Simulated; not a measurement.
# C₂H₇Si radical: a spread of methods and bases, part 2 of 2

Gaussian basis; the settings change from run to run. The steps go on from the part before.

## Step 6: r2SCAN/6-31G*

Set apart from the defaults: rVV10 dispersion.

in.yaml reads:

```yaml
crystal:
  periodic: [false, false, false]
  atoms:
    - {symbol: C, position_ang: [-0.795571, 0.528437, -0.645627]}
    - {symbol: C, position_ang: [-0.153587, -0.745637, -0.096394]}
    - {symbol: Si, position_ang: [1.313798, -0.405261, 1.031265]}
    - {symbol: H, position_ang: [-1.643597, 0.295430, -1.296349]}
    - {symbol: H, position_ang: [-0.082265, 1.114683, -1.229984]}
    - {symbol: H, position_ang: [-1.163455, 1.168885, 0.159630]}
    - {symbol: H, position_ang: [0.186425, -1.386662, -0.915935]}
    - {symbol: H, position_ang: [-0.887505, -1.332508, 0.464953]}
    - {symbol: H, position_ang: [0.908777, 0.394105, 2.224362]}
    - {symbol: H, position_ang: [2.399981, 0.317229, 0.306881]}
basis:
  gaussian: {orbitals: "6-31G*"}
magnetization: {spin_polarized: true, initial_magnetization: 1}
hamiltonian: {xc: {name: r2SCAN}, dispersion: rvv10}
output: {forces: true}
```

Command:

```sh
dft run in.yaml --threads 2 --pin off --events-out ev --progress --plain --max-ram 32768MiB --backend cpu
```

Output (excerpt; [...] marks lines left out):

```text
Functional definition: r2SCAN+rVV10
  name "r2SCAN+rVV10"
  cite "Furness, Kaplan, Ning, Perdew & Sun, J. Phys. Chem. Lett. 11, 8208 (2020) doi:10.1021/acs.jpclett.0c02405"
  cite "Furness, Kaplan, Ning, Perdew & Sun, J. Phys. Chem. Lett. 11, 9248 (2020) doi:10.1021/acs.jpclett.0c03077"
  cite "Vydrov & Van Voorhis, J. Chem. Phys. 133, 244103 (2010) doi:10.1063/1.3521275"
  cite "Sabatini, Gorni & de Gironcoli, Phys. Rev. B 87, 041108(R) (2013) doi:10.1103/PhysRevB.87.041108"
  cite "Ning et al., Phys. Rev. B 106, 075422 (2022) doi:10.1103/PhysRevB.106.075422"
  parent "r2scan"
[...]
852 factors; their error is unknown
[...]
mean field -10060.32869071 eV, -369.7102602479 hartree, gradient 3.9e-5 eV, S^2 0.753518; 0 other end points of the search recorded, 0 dependent functions left out
[...]
Atom 0 at    -0.795571     0.528437    -0.645627 Å, force    -0.021554     0.087003    -0.020239 eV/Å
Atom 1 at    -0.153587    -0.745637    -0.096394 Å, force     0.032100    -0.105553     0.029146 eV/Å
Atom 2 at     1.313798    -0.405261     1.031265 Å, force     0.135669    -0.019171     0.106083 eV/Å
Atom 3 at    -1.643597     0.295430    -1.296349 Å, force    -0.126895    -0.042114    -0.097044 eV/Å
Atom 4 at    -0.082265     1.114683    -1.229984 Å, force     0.098342     0.077231    -0.082892 eV/Å
Atom 5 at    -1.163455     1.168885     0.159630 Å, force    -0.053038     0.084960     0.111836 eV/Å
Atom 6 at     0.186425    -1.386662    -0.915935 Å, force     0.014975    -0.088084    -0.131124 eV/Å
Atom 7 at    -0.887505    -1.332508     0.464953 Å, force    -0.126639    -0.080889     0.050937 eV/Å
Atom 8 at     0.908777     0.394105     2.224362 Å, force    -0.007797     0.044888     0.056843 eV/Å
Atom 9 at     2.399981     0.317229     0.306881 Å, force     0.054838     0.041729    -0.023547 eV/Å
Dipole moment:    -0.167650    -0.034927    -0.128966 e Å
```

It took 3.1 s on 2 threads of AMD EPYC 7R13, shared host.

Largest force 0.173 eV/Å, dipole 1.03 D, ⟨S²⟩ 0.754.

## Step 7: B97/def2-mTZVP

Set apart from the defaults: charge -1, multiplicity 1, relativity set to none.

Changes to in.yaml since step 6:

```diff
@@ -14,5 +14,4 @@
 basis:
-  gaussian: {orbitals: "6-31G*"}
-magnetization: {spin_polarized: true, initial_magnetization: 1}
-hamiltonian: {xc: {name: r2SCAN}, dispersion: rvv10}
-output: {forces: true}
+  gaussian: {orbitals: def2-mTZVP}
+total_charge: -1
+hamiltonian: {xc: {name: B97}, pseudopotentials: {relativity: none}}
```

Launched as before.

Output (excerpt; [...] marks lines left out):

```text
Functional definition: B97
  name "B97"
  cite "Becke, J. Chem. Phys. 107, 8554 (1997) doi:10.1063/1.475007"
[...]
      + integral(e_c_pw_opposite_spin*poly(b97_u_opposite, cos0, cos1, cos2))
899 factors; their error is unknown
[...]
mean field -10063.67187008 eV, -369.8331198238 hartree, gradient 7.4e-5 eV, S^2 0.000000; 0 other end points of the search recorded, 0 dependent functions left out
reference -10063.67189627 eV, -369.8331207861 hartree; 17, 17 occupied and 64, 64 virtual orbitals, 899 factors
Total energy: -10063.67189627 eV, -369.8331207861 hartree
```

Run time: 1.9 s. Hardware: 2 threads of AMD EPYC 7R13, shared host.

## Step 8: revPBE/x2c-TZVPPall

This run has high accuracy.

Changes to in.yaml since step 7:

```diff
@@ -14,4 +14,5 @@
 basis:
-  gaussian: {orbitals: def2-mTZVP}
-total_charge: -1
-hamiltonian: {xc: {name: B97}, pseudopotentials: {relativity: none}}
+  gaussian: {orbitals: x2c-TZVPPall}
+magnetization: {spin_polarized: true, initial_magnetization: 1}
+hamiltonian: {xc: {name: revPBE}}
+accuracy: high
```

The command is unchanged.

Output:

```text
Functional definition: revPBE
  name "revPBE"
  cite "Zhang & Yang, Phys. Rev. Lett. 80, 890 (1998) doi:10.1103/PhysRevLett.80.890"
  cite "Perdew, Burke & Ernzerhof, Phys. Rev. Lett. 77, 3865 (1996) doi:10.1103/PhysRevLett.77.3865"
  parameter kappa = 1.245
  parameter beta = 0.06672455060314922
  exchange = pbe_x(kappa = kappa, mu = beta*pi^2/3)
  correlation = pbe_c(beta = beta)
3583 factors; integrals over basis functions are off by at most 3.4e-9 eV
mean field evaluation 1: about -10068.8172 eV, gradient 4.9e1 eV
mean field evaluation 2: about -10025.0629 eV, gradient 9.3e1 eV
mean field evaluation 4: about -10080.6196 eV, gradient 4.0e0 eV
mean field evaluation 8: about -10080.7051 eV, gradient 4.5e-1 eV
mean field evaluation 16: about -10080.7061 eV, gradient 1.7e-4 eV
mean field -10080.70609527 eV, -370.4591160533 hartree, gradient 3.4e-8 eV, S^2 0.753014; 0 other end points of the search recorded, 0 dependent functions left out
reference -10080.70610021 eV, -370.4591162346 hartree; 17, 16 occupied and 185, 186 virtual orbitals, 3583 factors
Total energy: -10080.70610021 eV, -370.4591162346 hartree
Relativity: scalar
```

Run time: 13 s. Hardware: 2 threads of AMD EPYC 7R13, shared host; peak memory 1.1 GiB.

⟨S²⟩ 0.753.

## Step 9: rPW86-PBE/cc-pVTZ

Set apart from the defaults: a point charge of 0.50 e beside it, D4 dispersion, high accuracy.

Changes to in.yaml since step 8:

```diff
@@ -14,5 +14,6 @@
 basis:
-  gaussian: {orbitals: x2c-TZVPPall}
+  gaussian: {orbitals: cc-pVTZ, point_charges: [{charge: 0.50, position_ang: [6.939, -0.004, 0.972]}]}
 magnetization: {spin_polarized: true, initial_magnetization: 1}
-hamiltonian: {xc: {name: revPBE}}
+hamiltonian: {xc: {name: rPW86-PBE}, dispersion: d4}
 accuracy: high
+output: {forces: true}
```

Launched as before.

Output (excerpt; [...] marks lines left out):

```text
Functional definition: rPW86-PBE
  name "rPW86-PBE"
  cite "Murray, Lee & Langreth, J. Chem. Theory Comput. 5, 2754 (2009) doi:10.1021/ct900365q"
  cite "Perdew, Burke & Ernzerhof, Phys. Rev. Lett. 77, 3865 (1996) doi:10.1103/PhysRevLett.77.3865"
  parent pbe
[...]
3471 factors; integrals over basis functions are off by at most 3.7e-9 eV
[...]
mean field -10079.05638261 eV, -370.3984902311 hartree, gradient 2.9e-8 eV, S^2 0.752137; 0 other end points of the search recorded, 0 dependent functions left out
[...]
reference -10079.05639644 eV, -370.3984907394 hartree; 17, 16 occupied and 175, 176 virtual orbitals, 3471 factors
Total energy: -10079.25196903 eV, -370.4056778996 hartree
Atom 0 at    -0.795571     0.528437    -0.645627 Å, force    -0.081802     0.244390    -0.065038 eV/Å
Atom 1 at    -0.153587    -0.745637    -0.096394 Å, force    -0.081259    -0.314769    -0.094416 eV/Å
Atom 2 at     1.313798    -0.405261     1.031265 Å, force     0.103729    -0.116856     0.221802 eV/Å
Atom 3 at    -1.643597     0.295430    -1.296349 Å, force    -0.066405    -0.025282    -0.049822 eV/Å
Atom 4 at    -0.082265     1.114683    -1.229984 Å, force     0.045568     0.064001    -0.063355 eV/Å
Atom 5 at    -1.163455     1.168885     0.159630 Å, force    -0.043189     0.062504     0.054059 eV/Å
Atom 6 at     0.186425    -1.386662    -0.915935 Å, force     0.007015    -0.063362    -0.061847 eV/Å
Atom 7 at    -0.887505    -1.332508     0.464953 Å, force    -0.040915    -0.052460     0.039684 eV/Å
Atom 8 at     0.908777     0.394105     2.224362 Å, force     0.015034     0.082988     0.103492 eV/Å
Atom 9 at     2.399981     0.317229     0.306881 Å, force     0.161621     0.119123    -0.085284 eV/Å
Dipole moment:    -0.289994    -0.038518    -0.148121 e Å
```

Wall time 27 s (2 threads of AMD EPYC 7R13, shared host); peak memory 1.2 GiB.

Largest force 0.339 eV/Å, dipole 1.57 D, ⟨S²⟩ 0.752.

## Step 10: rPW86-PBE/ANO-RCC-VTZP

Changes to in.yaml since step 9:

```diff
@@ -14,6 +14,5 @@
 basis:
-  gaussian: {orbitals: cc-pVTZ, point_charges: [{charge: 0.50, position_ang: [6.939, -0.004, 0.972]}]}
+  gaussian: {orbitals: ANO-RCC-VTZP}
 magnetization: {spin_polarized: true, initial_magnetization: 1}
-hamiltonian: {xc: {name: rPW86-PBE}, dispersion: d4}
-accuracy: high
+hamiltonian: {xc: {name: rPW86-PBE}}
 output: {forces: true}
```

Same command.

Output (excerpt; [...] marks lines left out):

```text
Functional definition: rPW86-PBE
  name "rPW86-PBE"
  cite "Murray, Lee & Langreth, J. Chem. Theory Comput. 5, 2754 (2009) doi:10.1021/ct900365q"
  cite "Perdew, Burke & Ernzerhof, Phys. Rev. Lett. 77, 3865 (1996) doi:10.1103/PhysRevLett.77.3865"
  parent pbe
[...]
1180 factors; their error is unknown
[...]
mean field -10096.79288354 eV, -371.0502946182 hartree, gradient 1.1e-5 eV, S^2 0.752225; 0 other end points of the search recorded, 0 dependent functions left out
[...]
reference -10096.79303065 eV, -371.0503000243 hartree; 17, 16 occupied and 175, 176 virtual orbitals, 1180 factors
Total energy: -10096.79303065 eV, -371.0503000243 hartree
Relativity: scalar
Atom 0 at    -0.795571     0.528437    -0.645627 Å, force    -0.102888     0.230387    -0.089090 eV/Å
Atom 1 at    -0.153587    -0.745637    -0.096394 Å, force    -0.079727    -0.286546    -0.050731 eV/Å
Atom 2 at     1.313798    -0.405261     1.031265 Å, force     0.242813    -0.072909     0.191545 eV/Å
Atom 3 at    -1.643597     0.295430    -1.296349 Å, force    -0.082079    -0.013229    -0.063311 eV/Å
Atom 4 at    -0.082265     1.114683    -1.229984 Å, force     0.043943     0.059147    -0.056653 eV/Å
Atom 5 at    -1.163455     1.168885     0.159630 Å, force    -0.041735     0.063580     0.053606 eV/Å
Atom 6 at     0.186425    -1.386662    -0.915935 Å, force     0.017454    -0.054310    -0.057138 eV/Å
Atom 7 at    -0.887505    -1.332508     0.464953 Å, force    -0.053095    -0.050694     0.033568 eV/Å
Atom 8 at     0.908777     0.394105     2.224362 Å, force    -0.023245     0.064878     0.084480 eV/Å
Atom 9 at     2.399981     0.317229     0.306881 Å, force     0.078559     0.059695    -0.046276 eV/Å
Dipole moment:    -0.178769    -0.033454    -0.137667 e Å
```

It took 15 s on 2 threads of AMD EPYC 7R13, shared host; peak memory 0.45 GiB.

Largest force 0.318 eV/Å, dipole 1.10 D, ⟨S²⟩ 0.752.

## Step 11: All runs side by side

| level | charge | multiplicity | geometry | functions | energy (eV) | time |
| --- | --- | --- | --- | --- | --- | --- |
| wPBEh/6-31G* | 0 | 2 | shaken | 63 | -10058.246 | 2.8 s |
| wB97/pcseg-2 | 0 | 2 | relaxed | 192 | -10064.881 | 9 s |
| B3LYP/x2c-TZVPPall | 0 | 2 | relaxed | 202 | -10083.757 | 4.8 s |
| B2PLYP/def2-TZVPD | 1 | 1 | relaxed | 180 | -10051.826 | 6.5 s |
| r2SCAN/6-31G* | 0 | 2 | relaxed | 63 | -10060.329 | 3.1 s |
| B97/def2-mTZVP | -1 | 1 | relaxed | 81 | -10063.672 | 1.9 s |
| revPBE/x2c-TZVPPall | 0 | 2 | relaxed | 202 | -10080.706 | 13 s |
| rPW86-PBE/cc-pVTZ | 0 | 2 | relaxed, point charge | 192 | -10079.252 | 27 s |
| rPW86-PBE/ANO-RCC-VTZP | 0 | 2 | relaxed | 192 | -10096.793 | 15 s |

## Step 12: Summary of results

What follows sums up all 2 parts.

| quantity | value |
| --- | --- |
| runs | 9 |
| quickest | B97/def2-mTZVP, 1.9 s |
| slowest | rPW86-PBE/cc-pVTZ, 27 s |
| spread of total energies, same state and geometry | 36.5 eV |
| dipole, same state and geometry | 1.00 to 1.10 D |

What this shows: rPW86-PBE/cc-pVTZ took 14 times as long as B97/def2-mTZVP. The jobs differ in tasks and options as well as level. Total energies at one charge and spin differ by 36 eV between levels, so only differences within one level mean anything. Some of these runs are scalar-relativistic and others not, which shifts the totals of all-electron atoms past neon by eV; core potentials, where a basis has them, take the core out of the total altogether. At the PBE0-D4/def2-TZVP geometry and in the same state, runs without warnings or point charges leave forces up to 0.32 eV/Å (rPW86-PBE/ANO-RCC-VTZP). At that geometry and state the dipole changes by 10 % between the lowest and highest value.
